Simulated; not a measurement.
Zinc-blende AlSb, treated with r²SCAN (PAW).

Run with plane-wave cutoff 600 eV, 10×10×10 k mesh, scalar-relativistic PAW data made under PBE.

Computed at the level's own relaxed cell.

Elastic tensor (GPa, Voigt notation, ions relaxed):

```
   86.1    40.5    40.5     0.0     0.0     0.0
   40.5    86.1    40.5     0.0     0.0     0.0
   40.5    40.5    86.1     0.0     0.0     0.0
    0.0     0.0     0.0    41.2     0.0     0.0
    0.0     0.0     0.0     0.0    41.2     0.0
    0.0     0.0     0.0     0.0     0.0    41.2
```

Worked from these constants: the tetragonal shear constant is C′ = (C11 − C12)/2 = 22.8 GPa against C44 = 41.2 GPa, so the tetragonal shear is the softer. The Zener ratio C44/C′ is 1.81 (1 for an isotropic solid), and the Cauchy pressure C12 − C44 is -0.7 GPa. With C11 + 2C12 = 167.1 GPa all three Born conditions hold; they don't test modes at the zone boundary.

Measured, for comparison: elastic constant C11 87.7 GPa, elastic constant C12 43.4 GPa, elastic constant C44 40.8 GPa (temperature not stated, not corrected to a static lattice; as tabulated in Oses et al. (2018), arXiv:1811.08464). Computed less measured: elastic constant C11 -1.8 %, elastic constant C12 -7 %, elastic constant C44 +1.0 %. A static lattice is as a rule a little smaller and stiffer than an uncorrected measurement, which can account for part of this in the elastic constant C44.

Computed values are for the static lattice.

The program is a code for electronic structure.
